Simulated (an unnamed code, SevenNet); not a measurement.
# Spinel CdIn₂S₄, bulk modulus B0

Reference value: 78 GPa (measured, temperature not stated, not corrected to a static lattice, high-pressure X-ray diffraction (their note d); as tabulated in Krasnenko and Brik (2014), arXiv:1310.3228).

| level (code) | value (GPa) | cell (Å³/atom) | difference (%) |
|---|---|---|---|
| SevenNet-0 | 61.7 | 23.94 | -21 |
| LDA (unnamed code) | 78.7 | 22.15 | +0.9 |
| PBE (unnamed code) | 63.7 | 23.87 | -18.3 |
| PBEsol (unnamed code) | 72.5 | 22.81 | -7.1 |
| r²SCAN (unnamed code) | 73.6 | 23.24 | -5.6 |

The reference's temperature isn't stated, so close values are not ranked against it. Off by more than 20 %, or 28 % on the side where a correction would as a rule narrow the miss (bounds picked here): SevenNet-0 (-21 %).

The reference isn't brought to a static lattice, while the calculations are for one, so the differences are not the levels' errors alone. A static lattice is as a rule stiffer than a warm one, by over a tenth in soft solids.  Each level is taken at its own relaxed cell. Cutoffs differ between the levels. The unnamed code's density-functional and Hartree–Fock values are scalar-relativistic unless marked +SOC, with PAW data made under PBE.

Machine-learned potentials (SevenNet-0) are trained on DFT data: a solid inside that data is no test of them.

Differences are worked out from the printed values.

The unnamed code is an electronic-structure program.
